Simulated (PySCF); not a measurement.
**SiH3Cl (chlorosilane): CAM-B3LYP/aug-cc-pVDZ**

Aim: the energy change on altering one bond length of SiH3Cl (chlorosilane) at CAM-B3LYP/aug-cc-pVDZ, from 2 runs. 

Program for the calculation: PySCF 2.14.0.

3 further runs of the same task are left out: 3 set aside as unsound or not needed. Runs told in other sessions of the task aren't counted.

**Measured values to compare with.**

NIST CCCBDB quotes, for the gas: dipole moment 1.31 D.

The results are compared with them further down.

### 1 The structure to begin with

SiH3Cl has 5 atoms, charge 0, and is taken as a singlet. As SMILES, `[SiH3]Cl`. The coordinates come from a PBE0-D4/def2-TZVP relaxation.

Bond lengths: Si1–Cl2 2.054 Å, Si1–H3 1.481 Å, Si1–H4 1.481 Å, Si1–H5 1.481 Å. Angles: Cl2–Si1–H3 108.5°, Cl2–Si1–H4 108.5°, Cl2–Si1–H5 108.5°, H3–Si1–H4 110.4°, H3–Si1–H5 110.4°, H4–Si1–H5 110.4°.

### 2 A single-point energy at CAM-B3LYP/aug-cc-pVDZ

The input, job.py:

```python
from pyscf import gto, dft

mol = gto.Mole()
mol.atom = '''
Si      -0.112000       0.018600      -0.030900
Cl       1.838300      -0.513500       0.329900
H       -0.950900      -0.488300       1.079100
H       -0.534700      -0.585700      -1.314900
H       -0.190800       1.495400      -0.104700
'''
mol.basis = 'aug-cc-pvdz'
mol.max_memory = 1860
mol.verbose = 4
mol.build()

calc0 = dft.RKS(mol, xc='cam-b3lyp')
calc0.grids.level = 5
calc0.conv_tol = 1e-10
calc0.kernel()
if not calc0.converged:
    calc0 = calc0.newton().run(calc0.mo_coeff, calc0.mo_occ)

energy = calc0.e_tot
print(f'total energy: {energy:.8f} hartree')
```

Run with:

```sh
$ OMP_NUM_THREADS=1 python job.py
```

The program printed:

```text
PySCF version 2.14.0

[INPUT] num. atoms = 5
[INPUT] num. electrons = 34
[INPUT] charge = 0
[INPUT] spin (= nelec alpha-beta = 2S) = 0
[INPUT] symmetry False subgroup None
[INPUT] Mole.unit = angstrom
[INPUT] Symbol           X                Y                Z      unit          X                Y                Z       unit  Magmom
[INPUT]  1 Si    -0.112000000000   0.018600000000  -0.030900000000 AA   -0.211649325951   0.035148905917  -0.058392537249 Bohr   0.0
[INPUT]  2 Cl     1.838300000000  -0.513500000000   0.329900000000 AA    3.473883534788  -0.970374364964   0.623420648494 Bohr   0.0
[INPUT]  3 H     -0.950900000000  -0.488300000000   1.079100000000 AA   -1.796940571849  -0.922753266625   2.039203461018 Bohr   0.0
[INPUT]  4 H     -0.534700000000  -0.585700000000  -1.314900000000 AA   -1.010436558805  -1.106812591158  -2.484800881191 Bohr   0.0
[INPUT]  5 H     -0.190800000000   1.495400000000  -0.104700000000 AA   -0.360559744567   2.825896446675  -0.197854325242 Bohr   0.0

nuclear repulsion = 86.3372182574061
number of shells = 31
number of NR pGTOs = 133
number of NR cGTOs = 81
basis = aug-cc-pvdz
ecp = {}

******** <class 'pyscf.dft.rks.RKS'> ********
method = RKS
initial guess = minao
damping factor = 0
level_shift factor = 0
DIIS = <class 'pyscf.scf.diis.CDIIS'>
diis_start_cycle = 1
diis_space = 8
diis_damp = 0
SCF conv_tol = 1e-10
SCF conv_tol_grad = None
SCF max_cycles = 50
direct_scf = True
direct_scf_tol = 1e-13
XC library pyscf.dft.libxc version 7.0.0
    S. Lehtola, C. Steigemann, M. J.T. Oliveira, and M. A.L. Marques.,  SoftwareX 7, 1–5 (2018)
XC functionals = cam-b3lyp
    T. Yanai, D. P. Tew, and N. C. Handy.,  Chem. Phys. Lett. 393, 51 (2004)
radial grids:
    Treutler-Ahlrichs [JCP 102, 346 (1995); DOI:10.1063/1.469408] (M4) radial grids

becke partition: Becke, JCP 88, 2547 (1988); DOI:10.1063/1.454033
pruning grids: <function nwchem_prune>
grids dens level: 5
symmetrized grids: False
atomic radii adjust function: <function treutler_atomic_radii_adjust>
small_rho_cutoff = 0
Set gradient conv threshold to 1e-05
Initial guess from minao.
tot grids = 157224
init E= -751.458798728927
  HOMO = -0.364177038316895  LUMO = -0.0184439388663864  gap/eV = 9.40788
cycle= 1 E= -751.52915238888  delta_E= -0.0704  |g|= 0.238  |ddm|=  1.9
  HOMO = -0.357506203630645  LUMO = 0.00159945400358863  gap/eV = 9.77176
cycle= 2 E= -751.537072092127  delta_E= -0.00792  |g|= 0.194  |ddm|= 0.451
  HOMO = -0.382945037952827  LUMO = 0.00929112771007068  gap/eV = 10.67329
cycle= 3 E= -751.548288946462  delta_E= -0.0112  |g|= 0.0101  |ddm|= 0.199
  HOMO = -0.381030949609572  LUMO = 0.010524003641414  gap/eV = 10.65475
cycle= 4 E= -751.548333107167  delta_E= -4.42e-05  |g|= 0.00289  |ddm|= 0.0402
  HOMO = -0.381846623411246  LUMO = 0.0102579112991417  gap/eV = 10.66971
cycle= 5 E= -751.548335870361  delta_E= -2.76e-06  |g|= 0.000584  |ddm|= 0.00637
  HOMO = -0.381697050778567  LUMO = 0.0102772822213337  gap/eV = 10.66616
cycle= 6 E= -751.548335985192  delta_E= -1.15e-07  |g|= 0.000141  |ddm|= 0.0015
  HOMO = -0.381704543839585  LUMO = 0.0102722324927589  gap/eV = 10.66623
cycle= 7 E= -751.548335992929  delta_E= -7.74e-09  |g|= 1.49e-05  |ddm|= 0.000303
  HOMO = -0.381706105212855  LUMO = 0.0102722194979581  gap/eV = 10.66627
cycle= 8 E= -751.548335993128  delta_E= -1.99e-10  |g|= 1.55e-06  |ddm|= 5.77e-05
  HOMO = -0.381706290288352  LUMO = 0.0102721124045524  gap/eV = 10.66628
cycle= 9 E= -751.548335993128  delta_E= 2.27e-13  |g|= 2.22e-07  |ddm|= 6.77e-06
  HOMO = -0.381706299165456  LUMO = 0.0102721386395768  gap/eV = 10.66628
Extra cycle  E= -751.548335993132  delta_E= -3.64e-12  |g|= 7.54e-08  |ddm|= 5.2e-07
converged SCF energy = -751.548335993132
total energy: -751.54833599 hartree
```

It took 12 s on 1 thread of Arm Neoverse V2, shared host; peak memory 0.39 GiB.

### 3 The distorted shape at the same level

The input, geometry.xyz:

```xyz
5

Si    -0.017442    -1.753530     0.057658
Cl     1.932858    -2.285630     0.418458
H     -0.856342    -2.260430     1.167658
H     -0.440142    -2.357830    -1.226342
H     -0.190800     1.495400    -0.104700
```

The input, job.py:

```python
from pyscf import gto, dft

mol = gto.M(
    atom='geometry.xyz',
    max_memory=1860,
    charge=0,
    basis='aug-cc-pvdz',
    verbose=3,
)

ks = dft.RKS(mol)
ks.xc = 'cam-b3lyp'
ks.conv_tol = 1e-10
ks.grids.level = 5
ks.kernel()
if not ks.converged:
    ks = ks.newton().run(ks.mo_coeff, ks.mo_occ)

etot = ks.e_tot
print(f'total energy: {etot:.8f} hartree')
```

Run with:

```sh
$ OMP_NUM_THREADS=1 python job.py
```

The program printed:

```text
converged SCF energy = -751.37554647278
total energy: -751.37554647 hartree
```

It took 13 s on 1 thread of Arm Neoverse V2, shared host; peak memory 0.39 GiB.

### 4 Summary of results

Level: CAM-B3LYP/aug-cc-pVDZ.

```
                                                          quantity          value
                                         first shape: total energy  -751.54834 Eh
                                        first shape: dipole moment         1.44 D
                                          first shape: HOMO energy      -10.39 eV
                                          first shape: LUMO energy        0.28 eV
                                        first shape: HOMO–LUMO gap       10.67 eV
                                     distorted shape: total energy  -751.37555 Eh
                                    distorted shape: dipole moment         2.64 D
                                      distorted shape: HOMO energy       -7.79 eV
                                      distorted shape: LUMO energy       -3.17 eV
                                    distorted shape: HOMO–LUMO gap        4.61 eV
energy change with the Si1–H5 bond stretched from 1.481 to 3.258 Å       4.702 eV
```

With the Si1–H5 bond stretched from 1.481 to 3.258 Å the energy rises by 4.70 eV (108 kcal/mol). The first shape isn't relaxed at this level, so the change isn't measured from a minimum. A restricted reference can't describe the breaking bond well at this length. Mulliken charges (first shape) run from -0.51 on Si1 to +0.28 on H4; in a basis this large or diffuse they mean little. The measured dipole moment is 1.31 D (NIST CCCBDB); the computed value is 0.13 D (10 %) too high. Mulliken charges (distorted shape) run from -0.26 on Cl2 to +0.28 on H4; in a basis this large or diffuse they mean little.
